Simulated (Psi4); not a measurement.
# NCO (nco radical): UCAM-B3LYP/cc-pVTZ, part 2 of 2

Psi4 1.11. The steps go on from the part before.

## Step 3: The quartet: energy and gradient at UCAM-B3LYP/cc-pVTZ

Input file cno.xyz:

```xyz
3
CNO
N      0.968200     0.423100     0.579200
C     -0.013800    -0.006000    -0.008300
O     -0.954400    -0.417100    -0.571000
```

Input file run.py:

```python
import psi4

psi4.set_memory('1600 MB')
psi4.set_num_threads(1)
psi4.set_output_file('cno.out', False)

with open('cno.xyz') as f:
    atoms = ''.join(f.readlines()[2:])
m = psi4.geometry('0 4\n' + atoms + 'symmetry c1\nno_reorient\nno_com')

options = {'basis': 'cc-pVTZ', 'reference': 'uks', 'puream': True, 'e_convergence': 1e-09, 'd_convergence': 1e-08, 'scf_type': 'pk', 'dft_radial_points': 99, 'dft_spherical_points': 590, 'maxiter': 100}
psi4.set_options(options)

energy_value, wavefunction = psi4.gradient('cam-b3lyp', return_wfn=True)
psi4.oeprop(wavefunction, 'MULLIKEN_CHARGES', 'QUADRUPOLE', 'MAYER_INDICES')
print('gradient / Eh bohr^-1')
print(energy_value.np.round(6))
print(f'energy = {wavefunction.energy():.10f} Eh')
```

Started as:

```
$ python run.py
```

cno.out:

```text
Psi4 1.11 release

gradient() will perform analytic gradient computation.

   => Loading Basis Set <=

    Name: CC-PVTZ
    Role: ORBITAL
    Keyword: BASIS

         ---------------------------------------------------------
                                   SCF
                              UKS Reference
                        1 Threads,   1525 MiB Core
         ---------------------------------------------------------

  ==> Geometry <==

    Molecular point group: c1
    Full point group: C1

    Geometry (in Angstrom), charge = 0, multiplicity = 4:

       Center              X                  Y                   Z               Mass
    ------------   -----------------  -----------------  -----------------  -----------------
         N            0.968200000000     0.423100000000     0.579200000000    14.003074004430
         C           -0.013800000000    -0.006000000000    -0.008300000000    12.000000000000
         O           -0.954400000000    -0.417100000000    -0.571000000000    15.994914619570

  Running in c1 symmetry.

  Rotational constants: A = 316779266.42419  B =      0.39294  C =      0.39294 [cm^-1]
  Rotational constants: A = 9496803492474.58789  B =  11779.93480  C =  11779.93480 [MHz]
  Nuclear repulsion =   52.268880456139925

  Charge       = 0
  Multiplicity = 4
  Electrons    = 21
  Nalpha       = 12
  Nbeta        = 9

  ==> Algorithm <==

  SCF Algorithm Type is PK.
  DIIS enabled.
  MOM disabled.
  Fractional occupation disabled.
  Guess Type is SAD.
  Energy threshold   = 1.00e-09
  Density threshold  = 1.00e-08
  Integral threshold = 1.00e-12

  ==> Primary Basis <==

  Basis Set: CC-PVTZ
    Blend: CC-PVTZ
    Number of shells: 30
    Number of basis functions: 90
    Number of Cartesian functions: 105
    Spherical Harmonics?: true
    Max angular momentum: 3

  ==> DFT Potential <==

   => LibXC <=

    Version 7.1.2

   => Composite Functional: CAM-B3LYP <=

    CAM-B3LYP Hyb-GGA Exchange-Correlation Functional

    Deriv               =              1
    GGA                 =           TRUE
    Meta                =          FALSE

    Exchange Hybrid     =           TRUE
    MP2 Hybrid          =          FALSE

   => Exchange Functionals <=

    0.3500         Becke 88 [omega = 0.3300]
    0.4600   Short-range recipe for B88 functional - erf [omega = 0.3300]

   => Exact (HF) Exchange <=

    0.4600            HF,LR [omega = 0.3300]
    0.1900               HF

   => Correlation Functionals <=

    0.1900   Vosko, Wilk & Nusair (VWN5)
    0.8100   Lee, Yang & Parr

   => LibXC Density Thresholds  <==

    XC_HYB_GGA_XC_CAM_B3LYP:  1.00E-14

   => Molecular Quadrature <=

    Radial Scheme          =       TREUTLER
    Pruning Scheme         =           NONE
    Nuclear Scheme         =       TREUTLER

    Blocking Scheme        =         OCTREE
    BS radius alpha        =              1
    Pruning alpha          =              1
    Radial Points          =             99
    Spherical Points       =            590
    Total Points           =         167390
    Total Blocks           =           1292
    Max Points             =            256
    Max Functions          =             90
    Weights Tolerance      =       1.00E-15

  ==> Integral Setup <==

  Using in-core PK algorithm.
   Calculation information:
      Number of atoms:                   3
      Number of AO shells:              30
      Number of primitives:             78
      Number of atomic orbitals:       105
      Number of basis functions:        90

      Integral cutoff                 1.00e-12
      Number of threads:                 1

  Performing in-core PK
  Using 25159680 doubles for integral storage.
  We computed 108220 shell quartets total.
  Whereas there are 108345 unique shell quartets.

  Computing range-separated integrals for PK
  We computed 108220 wK shell quartets total.
  Whereas there are 108345 wK unique shell quartets.

  ==> DiskJK: Disk-Based J/K Matrices <==

    J tasked:                  Yes
    K tasked:                  Yes
    wK tasked:                 Yes
    Omega:               3.300E-01
    Memory [MiB]:              754
    Schwarz Cutoff:          1E-12

  Cached 100.0% of DFT collocation blocks in 0.381 [GiB].

  Minimum eigenvalue in the overlap matrix is 1.3422006871E-03.
  Reciprocal condition number of the overlap matrix is 2.9400324705E-04.
    Using symmetric orthogonalization.

  ==> Pre-Iterations <==

  SCF Guess: Superposition of Atomic Densities via on-the-fly atomic UHF (no occupation information).

   -------------------------
    Irrep   Nso     Nmo
   -------------------------
     A         90      90
   -------------------------
    Total      90      90
   -------------------------

  ==> Iterations <==

                        Total Energy        Delta E     RMS |[F,P]|

   @UKS iter SAD:  -167.30418510130855   -1.67304e+02   0.00000e+00
   @UKS iter   1:  -167.70412307092238   -3.99938e-01   3.89082e-03 DIIS/ADIIS
   @UKS iter   2:  -167.73803061677953   -3.39075e-02   2.50599e-03 DIIS/ADIIS
   @UKS iter   3:  -167.75340265794918   -1.53720e-02   8.66353e-04 DIIS/ADIIS
   @UKS iter   4:  -167.75521769968492   -1.81504e-03   4.07042e-04 DIIS/ADIIS
   @UKS iter   5:  -167.75591814152008   -7.00442e-04   1.32059e-04 DIIS/ADIIS
   @UKS iter   6:  -167.75602124052958   -1.03099e-04   4.29756e-05 DIIS
   @UKS iter   7:  -167.75603713139549   -1.58909e-05   1.08775e-05 DIIS
   @UKS iter   8:  -167.75603960603982   -2.47464e-06   4.11143e-06 DIIS
   @UKS iter   9:  -167.75604024296280   -6.36923e-07   1.83346e-06 DIIS
   @UKS iter  10:  -167.75604040787397   -1.64911e-07   6.11808e-07 DIIS
   @UKS iter  11:  -167.75604042064251   -1.27685e-08   2.38037e-07 DIIS
   @UKS iter  12:  -167.75604042176897   -1.12647e-09   1.13284e-07 DIIS
   @UKS iter  13:  -167.75604042193942   -1.70445e-10   1.42821e-08 DIIS
   @UKS iter  14:  -167.75604042194206   -2.64322e-12   7.92416e-09 DIIS
  Energy and wave function converged.

  ==> Post-Iterations <==

   Electrons on quadrature grid:
      Nalpha   =   12.0000000014 ; deviation = 1.437e-09
      Nbeta    =    9.0000000013 ; deviation = 1.339e-09
      Ntotal   =   21.0000000028 ; deviation = 2.776e-09

   @Spin Contamination Metric:   2.265687998E-02
   @S^2 Expected:                3.750000000E+00
   @S^2 Observed:                3.772656880E+00
   @S   Expected:                1.500000000E+00
   @S   Observed:                1.500000000E+00

    Orbital Energies [Eh]
    ---------------------

    Alpha Occupied:

       1A    -19.318938     2A    -14.508763     3A    -10.333024
       4A     -1.239631     5A     -1.089795     6A     -0.643713
       7A     -0.606898     8A     -0.593631     9A     -0.547520
      10A     -0.482772    11A     -0.463325    12A     -0.138714

    Alpha Virtual:

      13A      0.076842    14A      0.094967    15A      0.255496
      16A      0.307106    17A      0.311419    18A      0.395237
      19A      0.468995    20A      0.496324    21A      0.497358
      22A      0.563414    23A      0.626608    24A      0.627827
      25A      0.725625    26A      0.727438    27A      0.932044
      28A      0.983689    29A      0.986987    30A      0.998401
      31A      1.113170    32A      1.113473    33A      1.234024
      34A      1.594054    35A      1.594375    36A      1.599663
      37A      1.600943    38A      1.680739    39A      1.860501
      40A      2.007967    41A      2.019849    42A      2.116875
      43A      2.118738    44A      2.264373    45A      2.470361
      46A      2.649723    47A      2.650088    48A      2.834611
      49A      2.836156    50A      2.865919    51A      2.868339
      52A      2.945644    53A      2.949349    54A      3.097933
      55A      3.099965    56A      3.331672    57A      3.433080
      58A      3.499090    59A      3.501184    60A      3.886601
      61A      3.886629    62A      3.979319    63A      3.981409
      64A      4.296404    65A      4.296932    66A      4.379938
      67A      4.489800    68A      4.490449    69A      4.597845
      70A      4.964763    71A      4.965135    72A      5.118624
      73A      5.125448    74A      5.125461    75A      5.517699
      76A      5.518632    77A      5.621785    78A      5.624575
      79A      5.625143    80A      6.264122    81A      6.264588
      82A      6.484588    83A      6.769907    84A      6.772006
      85A      6.964375    86A      7.103182    87A      7.106837
      88A      7.191924    89A     12.832749    90A     13.759173

    Beta Occupied:

       1A    -19.295848     2A    -14.473248     3A    -10.323001
       4A     -1.194136     5A     -0.994749     6A     -0.604542
       7A     -0.518673     8A     -0.494505     9A     -0.488838

    Beta Virtual:

      10A     -0.170486    11A     -0.150776    12A      0.115639
      13A      0.142844    14A      0.169442    15A      0.263943
      16A      0.315673    17A      0.333406    18A      0.434421
      19A      0.482142    20A      0.531571    21A      0.541782
      22A      0.573036    23A      0.656839    24A      0.657407
      25A      0.754210    26A      0.764298    27A      0.961933
      28A      1.019885    29A      1.036518    30A      1.041230
      31A      1.183555    32A      1.183609    33A      1.254580
      34A      1.630476    35A      1.638879    36A      1.639117
      37A      1.646976    38A      1.712641    39A      1.879663
      40A      2.033870    41A      2.063617    42A      2.135006
      43A      2.152218    44A      2.299186    45A      2.493892
      46A      2.684775    47A      2.684873    48A      2.877520
      49A      2.877822    50A      2.892675    51A      2.918150
      52A      2.983687    53A      2.984027    54A      3.173675
      55A      3.192183    56A      3.365953    57A      3.461890
      58A      3.532438    59A      3.553669    60A      3.993764
      61A      3.993771    62A      4.025906    63A      4.043501
      64A      4.387175    65A      4.387411    66A      4.423506
      67A      4.611868    68A      4.612861    69A      4.633698
      70A      5.019602    71A      5.036728    72A      5.159964
      73A      5.181028    74A      5.181032    75A      5.557987
      76A      5.579184    77A      5.652904    78A      5.667340
      79A      5.667582    80A      6.345337    81A      6.345373
      82A      6.509800    83A      6.807307    84A      6.823314
      85A      6.991032    86A      7.129161    87A      7.148864
      88A      7.222070    89A     12.868813    90A     13.792048

    Final Occupation by Irrep:
              A
    DOCC [     9 ]
    SOCC [     3 ]
    NA   [    12 ]
    NB   [     9 ]

  @UKS Final Energy:  -167.75604042194206

   => Energetics <=

    Nuclear Repulsion Energy =             52.2688804561399252
    One-Electron Energy =                -331.1605858282540567
    Two-Electron Energy =                 126.4784880872454806
    DFT Exchange-Correlation Energy =     -15.3428231370734043
    Empirical Dispersion Energy =           0.0000000000000000
    VV10 Nonlocal Energy =                  0.0000000000000000
    Total Energy =                       -167.7560404219420604

  UHF NO Occupations:
  HONO-2 :   10  A 1.0000000
  HONO-1 :   11  A 1.0000000
  HONO-0 :   12  A 1.0000000
  LUNO+0 :   13  A 0.0077224
  LUNO+1 :   14  A 0.0018199
  LUNO+2 :   15  A 0.0012230
  LUNO+3 :   16  A 0.0003793

Computation Completed

Properties will be evaluated at   0.000000,   0.000000,   0.000000 [a0]

Properties computed using the SCF density matrix

 Multipole Moments:

 ------------------------------------------------------------------------------------
     Multipole            Electronic (a.u.)      Nuclear  (a.u.)        Total (a.u.)
 ------------------------------------------------------------------------------------

 L = 1.  Multiply by 2.5417464519 to convert [e a0] to [Debye]
 Dipole X            :          1.7869332           -1.7774764            0.0094568
 Dipole Y            :          0.7807859           -0.7768664            0.0039195
 Dipole Z            :          1.0704040           -1.0646717            0.0057323
 Magnitude           :                                                    0.0117326

 ------------------------------------------------------------------------------------

	total time  =         20 seconds =       0.33 minutes

         ------------------------------------------------------------
                                   SCF GRAD
         ------------------------------------------------------------

  ==> Geometry <==

    Molecular point group: c1
    Full point group: C1

    Geometry (in Angstrom), charge = 0, multiplicity = 4:

       Center              X                  Y                   Z               Mass
    ------------   -----------------  -----------------  -----------------  -----------------
         N            0.968200000000     0.423100000000     0.579200000000    14.003074004430
         C           -0.013800000000    -0.006000000000    -0.008300000000    12.000000000000
         O           -0.954400000000    -0.417100000000    -0.571000000000    15.994914619570

  Nuclear repulsion =   52.268880456139925

  ==> Basis Set <==

  Basis Set: CC-PVTZ
    Blend: CC-PVTZ
    Number of shells: 30
    Number of basis functions: 90
    Number of Cartesian functions: 105
    Spherical Harmonics?: true
    Max angular momentum: 3

  ==> DirectJKGrad: Integral-Direct SCF Gradients <==

    Gradient:                    1
    J tasked:                  Yes
    K tasked:                  Yes
    wK tasked:                 Yes
    Omega:               3.300E-01
    Integrals threads:           1
    Schwarz Cutoff:          1E-12

  ==> DFT Potential <==

   => LibXC <=

    Version 7.1.2

   => Composite Functional: CAM-B3LYP <=

    CAM-B3LYP Hyb-GGA Exchange-Correlation Functional

    Deriv               =              1
    GGA                 =           TRUE
    Meta                =          FALSE

    Exchange Hybrid     =           TRUE
    MP2 Hybrid          =          FALSE

   => Exchange Functionals <=

    0.3500         Becke 88 [omega = 0.3300]
    0.4600   Short-range recipe for B88 functional - erf [omega = 0.3300]

   => Exact (HF) Exchange <=

    0.4600            HF,LR [omega = 0.3300]
    0.1900               HF

   => Correlation Functionals <=

    0.1900   Vosko, Wilk & Nusair (VWN5)
    0.8100   Lee, Yang & Parr

   => LibXC Density Thresholds  <==

    XC_HYB_GGA_XC_CAM_B3LYP:  1.00E-14

   => Molecular Quadrature <=

    Radial Scheme          =       TREUTLER
    Pruning Scheme         =           NONE
    Nuclear Scheme         =       TREUTLER

    Blocking Scheme        =         OCTREE
    BS radius alpha        =              1
    Pruning alpha          =              1
    Radial Points          =             99
    Spherical Points       =            590
    Total Points           =         167390
    Total Blocks           =           1292
    Max Points             =            256
    Max Functions          =             90
    Weights Tolerance      =       1.00E-15

  -Total Gradient:
     Atom            X                  Y                   Z
    ------   -----------------  -----------------  -----------------
       1       -0.184416596405    -0.080536410975    -0.110347264620
       2        0.111653965449     0.048685336529     0.066835389234
       3        0.072762777501     0.031851140505     0.043511962350

	total time  =         14 seconds =       0.23 minutes

Properties will be evaluated at   0.000000,   0.000000,   0.000000 [a0]
OEProp: No title given, name of density matrix used for the following properties is 'SCF alpha density'

 Multipole Moments:

 ------------------------------------------------------------------------------------
     Multipole            Electronic (a.u.)      Nuclear  (a.u.)        Total (a.u.)
 ------------------------------------------------------------------------------------

 L = 1.  Multiply by 2.5417464519 to convert [e a0] to [Debye]
 Dipole X            :          1.7869332           -1.7774764            0.0094568
 Dipole Y            :          0.7807859           -0.7768664            0.0039195
 Dipole Z            :          1.0704040           -1.0646717            0.0057323
 Magnitude           :                                                    0.0117326

 L = 2.  Multiply by 1.3450342976 to convert [e a0^2] to [Debye ang]
 Quadrupole XX       :        -62.6493006           49.4594486          -13.1898521
 Quadrupole XY       :        -22.4835265           21.6144293           -0.8690972
 Quadrupole XZ       :        -31.0287751           29.5893308           -1.4394443
 Quadrupole YY       :        -21.6195902            9.4457898          -12.1738004
 Quadrupole YZ       :        -13.1266354           12.9309266           -0.1957088
 Quadrupole ZZ       :        -29.5838072           17.7019463          -11.8818610
 Traceless XX        :        -24.6984013           23.9237204           -0.7746809
 Traceless YY        :         16.3313092          -16.0899384            0.2413708
 Traceless ZZ        :          8.3670921           -7.8337820            0.5333102

 ------------------------------------------------------------------------------------
  Mulliken Charges: (a.u.)
   Center  Symbol    Alpha    Beta     Spin     Total
       1     N     4.29585  2.63175  1.66410  0.07240
       2     C     3.31185  2.72804  0.58380 -0.03989
       3     O     4.39230  3.64021  0.75209 -0.03251

   Total alpha = 12.00000, Total beta =  9.00000, Total charge = -0.00000

  Mayer Bond Indices:

  Total Bond Index:
  Irrep: 1 Size: 3 x 3

                 1                   2                   3

    1     0.00000000000000     1.46521508765892     0.15240911143442
    2     1.46521508765892     0.00000000000000     2.09074166196186
    3     0.15240911143442     2.09074166196186     0.00000000000000

  Alpha Contribution:
  Irrep: 1 Size: 3 x 3

                 1                   2                   3

    1     0.00000000000000     0.77477057233888     0.01648300717531
    2     0.77477057233888     0.00000000000000     0.70783551389521
    3     0.01648300717531     0.70783551389521     0.00000000000000

  Beta Contribution:
  Irrep: 1 Size: 3 x 3

                 1                   2                   3

    1     0.00000000000000     0.69044451532004     0.13592610425911
    2     0.69044451532004     0.00000000000000     1.38290614806665
    3     0.13592610425911     1.38290614806665     0.00000000000000

  Atomic Valences:

 #  #
 Irrep: 1
      1:    1.617624199093343
      2:    3.555956749620784
      3:    2.243150773396287
```

On the terminal:

```text
gradient / Eh bohr^-1
[[-0.184417 -0.080536 -0.110347]
 [ 0.111654  0.048685  0.066835]
 [ 0.072763  0.031851  0.043512]]
energy = -167.7560404219 Eh
```

Wall time 35 s (1 thread of Intel Xeon Platinum 8259CL at 2.50GHz (Skylake/Cascade Lake), shared host); peak memory 0.82 GiB.

## Step 4: Summary of results

The summary covers parts 1 to 2.

Level: UCAM-B3LYP/cc-pVTZ.

| quantity | value |
| --- | --- |
| doublet: total energy | -167.99868 Eh |
| doublet: dipole moment | 0.72 D |
| doublet: HOMO energy (highest over α and β) | -10.47 eV |
| doublet: LUMO energy (lowest over α and β) | -4.60 eV |
| doublet: ⟨S²⟩ | 0.766 |
| quartet: total energy | -167.75604 Eh |
| quartet: dipole moment | 0.03 D |
| quartet: HOMO energy (highest over α and β) | -3.77 eV |
| quartet: ⟨S²⟩ | 3.773 |
| quartet: largest force on an atom | 11.802 eV/Å |
| vertical energy of the quartet above the doublet | 6.603 eV |

What this shows: At this shape the quartet lies 6.60 eV (637 kJ/mol) above the doublet. Experiment gives 0.64 D for the dipole moment (NIST CCCBDB), so the computed value is 0.08 D (12 %) too high. Mulliken charges (quartet) run from -0.04 on C2 to +0.07 on N1; they depend strongly on the basis.
